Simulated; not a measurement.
## Data sheet: SnTe (DFT)

SnTe:
```yaml
crystal:
  lattice:
    - [0.00000, 3.20477, 3.20477]
    - [3.20477, 0.00000, 3.20477]
    - [3.20477, 3.20477, 0.00000]
  atoms:
    - { symbol: Sn, position: [0.00000, 0.00000, 0.00000] }
    - { symbol: Te, position: [0.50000, 0.50000, 0.50000] }
```

Space group Fm-3m (No. 225), rock salt; conventional cell a = b = c = 6.4095 Å, α = β = γ = 90.00°.

Method: plane-wave PAW PBE. The cell and atoms are relaxed at this level. Other levels are named where they apply.

### Cell and energy

```yaml
volume_per_atom: 32.91 Å³
density: 6.21 g/cm³
Formation energy from the elements (no fitted shifts): -0.29 eV/atom
```

### Electronic structure

```yaml
band_gap: 0.05 eV (direct)
valence_band_maximum: at L
conduction_band_minimum: at L (4 equivalent valleys)
```

Measured values beside these (the calculation is for a static lattice, so differences also hold thermal and zero-point effects unless the basis says static lattice):

```tsv
quantity	measured	PBE	basis and source
gap (eV)	0.30	0.05 (no spin–orbit coupling)	bulk gap, ARPES or transport; rounded; 0 K or low temperature; 4 K; as given in Yoichi Ando, Journal of the Physical Society of Japan (2013), arXiv:1304.5693
a (Å)	6.316	6.410	room temperature; as given in Ayanesh Maiti, Ankita Singh, Kartik K. Iyer et al., Applied Physics Letters (2022), arXiv:2109.01420
ΔH_f (eV/atom)	-0.31	-0.29	room temperature; 298 K; as given in Amanda Wang, Ryan Kingsbury, Matthew McDermott et al., Scientific Reports (2021), doi:10.1038/s41598-021-94550-5
```

Symmetry was held in the PBE relaxation. The references are the lowest solids computed at this level, not always the standard phases. Spin–orbit coupling is left out wherever it is not named.

Potentials: the earlier of the program's two PAW sets.
